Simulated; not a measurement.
In PBE (plane waves, PAW), CaCl2 in the orthorhombic phase (Pnnm; Ca on 2a, Cl on 4g) relaxes to a = 6.452 Å, b = 6.463 Å, c = 4.195 Å. Ca has 6 nearest neighbours from 2.76 Å (octahedral); Cl has 3 nearest neighbours from 2.76 Å (trigonal planar). Its formation energy from the elements is -2.41 eV/atom, with no fitted shifts.

The Kohn–Sham gap is 5.33 eV (direct). The valence maximum lies at Γ and the conduction minimum at Γ. The electron mass is 0.69, 1.2, 1.2 mₑ (principal values). The hole mass is 2.0, 2.1, 2.6 mₑ (principal values).

Measured, for comparison: gap (eV) 6.90 [temperature not stated; as given in Andrés Aguado, Andrés Ayuela, José M. López et al., Journal of the Physical Society of Japan (1999), arXiv:cond-mat/9901145] against 5.33. The calculation is for a static lattice.

The first step of the workflow began from a Materials Project structure, measured or hypothetical; the Crystallography Open Database files this formula in space group No. 58, but the cells were not matched. Its standing as an ambient phase is unchecked. Symmetry was held in the PBE relaxation; its stability against distortions is not shown here. The references are the lowest solids computed at this level, not always the standard phases (solids in place of the gases).

Potentials: the later of the program's two PAW sets.
